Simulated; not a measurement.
With DFT-PBE with PAW potentials, CuCl in the zinc blende structure (F-43m) relaxes to a = 5.424 Å. Cu has 4 nearest neighbours from 2.35 Å (tetrahedral); Cl has 4 nearest neighbours from 2.35 Å (tetrahedral). Against the elements it lies at -0.38 eV/atom, with no fitted shifts.

It is gapped at this level: 0.53 eV (direct). The valence maximum lies at Γ and the conduction minimum at Γ. HSE06 on the same cell gives 2.36 eV. The electron mass is 0.22 mₑ (isotropic).

An equation-of-state fit gives a bulk modulus of 48.7 GPa. The relaxed-ion elastic constants in GPa are C11 = 56.9, C12 = 44.5, C44 = 15.9. The elastic constants imply a Debye temperature near 202 K. Perturbation theory gives ε∞ = 5.27. Letting the ions move raises it to ε0 = 9.36. Born charges are Cu +1.14, Cl -1.14 e. The phonon dispersion is stable (no imaginary branch). Without the LO–TO term the highest mode at Γ lies at 131 cm^-1. Bader charges are Cu +0.60, Cl -0.60 e.

Measured, for comparison: gap (eV) 3.39 [0 K or low temperature; 2 K; as given in arXiv:1206.3780] against 0.53; HSE06 2.36; a (Å) 5.409 [0 K or low temperature; extrapolated to low temperature; as given in arXiv:1206.3780] against 5.424; B₀ (GPa) 38.1 [temperature not stated; as given in Abhijith M. Gopakumar, M. K. Gupta, R. Mittal et al., Physical Chemistry Chemical Physics (2017), arXiv:1612.07068] against 48.7. The calculation is for a static lattice.

The PBE relaxation kept the symmetry of its start. The run is not spin-polarised. The references are the lowest solids computed at this level, not always the standard phases (solids in place of the gases).

Potentials: the later of the program's two PAW sets.
